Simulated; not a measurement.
In the unnamed program at the PBE level (PAW), Fe in the bcc (W type) structure (Im-3m) relaxes to a = 2.831 Å.

Electronic character: metallic (no gap). The magnetic state found is ferromagnetic.

The bulk modulus is 192 GPa. The relaxed-ion elastic constants in GPa are C11 = 277, C12 = 150, C44 = 111. The elastic constants imply a Debye temperature near 488 K.

Measured, for comparison: a (Å) 2.853 [static lattice; 0 K; as given in Daniel Mejia-Rodriguez, S. B. Trickey, Physical review. B. (2018), arXiv:1807.09216] against 2.831; B₀ (GPa) 174 [static lattice; 0 K; as given in H. Levämäki, M. P. J. Punkkinen, K. Kokko et al., Physical Review B (2014), arXiv:1402.3671] against 192; C11 (GPa) 243 [0 K or low temperature; 4 K; as given in Xianwei Sha, R. E. Cohen, Physical Review B (2006), arXiv:cond-mat/0612308] against 277. The calculation is for a static lattice.

The PBE relaxation kept the symmetry of its start. Spin order of the final state: ferromagnetic, chosen from 3 collinear starts compared on coarse meshes (ties went to the first, and starts can fall back to one state), not a proven ground state. Textbook magnetic order: ferromagnetic. As this level gives no gap, shear constants depend on the k-mesh and smearing (Fermi–Dirac, 0.1 eV here).

Potentials: the earlier of the program's two PAW sets.
